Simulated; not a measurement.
bcc W, treated with PBEsol-D3(BJ) (plane waves, PAW).

Numerical settings: plane-wave cutoff 520 eV, 24×24×24 k mesh, Fermi–Dirac smearing 0.05 eV, no spin polarisation, scalar-relativistic PAW data made under PBE.

The volume scan:

```csv
V (Å³/atom),E − E_lowest (meV/atom),P (GPa)
14.398,64.95,23.86
14.704,27.87,15.08
15.011,6.74,7.16
15.317,0.00,0.02
15.623,6.22,-6.42
15.930,24.15,-12.24
16.236,52.67,-17.50
```

Problem. Estimate the bulk modulus from the pressures at 15.011 and 15.623 Å³/atom, and compare it with a fit to all energies.

Solution. B = −V dP/dV. Between V = 15.011 and 15.623 Å³/atom, dP/dV = (-6.42 − (7.16))/(15.623 − 15.011) = -22.2 GPa per Å³/atom; at the midpoint 15.317 Å³/atom this gives B ≈ 340 GPa. The third-order Birch–Murnaghan fit gives V0 = 15.318 Å³/atom, B0 = 339 GPa, B′ = 4.1, which lies within 1 % of that estimate.

Measured, for comparison: bulk modulus 312 GPa (zero-point energy and finite temperature contributions removed, sources range from 300 to 328; as tabulated in doi:10.1021/acs.jctc.3c00612); equilibrium volume per atom 15.78 Å³/atom (static lattice: zero-point anharmonic expansion removed; as tabulated in Mejia-Rodriguez and Trickey (2018), arXiv:1807.09216). Computed less measured: bulk modulus +9 % (+3.4 % to +13 % over the range), equilibrium volume per atom -2.9 %.

Spin–orbit coupling is not included.

The computed numbers hold no vibrational or temperature effects.

It cost very roughly 60 core-seconds of CPU time.

The program is a code for electronic structure.
